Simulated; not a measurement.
### Question
Bi$_{2}$Se$_{3}$ in space group R-3m (No. 166; Bi on 6c, Se on 3a, Se on 6c) is relaxed with r²SCAN (plane waves, PAW). What lattice parameters of the conventional cell result?

### Answer
a = 4.165 Å, c = 30.184 Å.

### Question
Give the free coordinates with the occupied sites.

### Answer
In one choice of origin and axes:

| atom | site | symmetry | x | y | z |
|---|---|---|---|---|---|
| Bi | 6c | 3m | 0.0000 | 0.0000 | 0.3977 |
| Se | 3a | -3m | 0.0000 | 0.0000 | 0.0000 |
| Se | 6c | 3m | 0.0000 | 0.0000 | 0.2177 |

### Question
Is it a metal or does it have a gap at this level?

### Answer
A gap of 0.82 eV, direct.

Measured, for comparison: gap (eV) 0.30 [temperature not stated; as given in Sudong Park, Byungki Ryu, Journal of the Korean Physical Society (2016), arXiv:1610.06451] against 0.82 (no spin–orbit coupling); a (Å) 4.143 [temperature not stated; as given in Xin Luo, Michael B. Sullivan, Su Ying Quek, Physical Review B (2012), arXiv:1308.1523] against 4.165; c (Å) 28.636 [temperature not stated; as given in Xin Luo, Michael B. Sullivan, Su Ying Quek, Physical Review B (2012), arXiv:1308.1523] against 30.184. The calculation is for a static lattice.

The r²SCAN relaxation kept the symmetry of its start. A crystal of weakly bound layers computed without a dispersion correction: the cell and the soft elastic constants depend strongly on that. Scalar-relativistic: spin–orbit coupling is off unless named, which matters more the heavier the elements.

Potentials: the later of the program's two PAW sets.
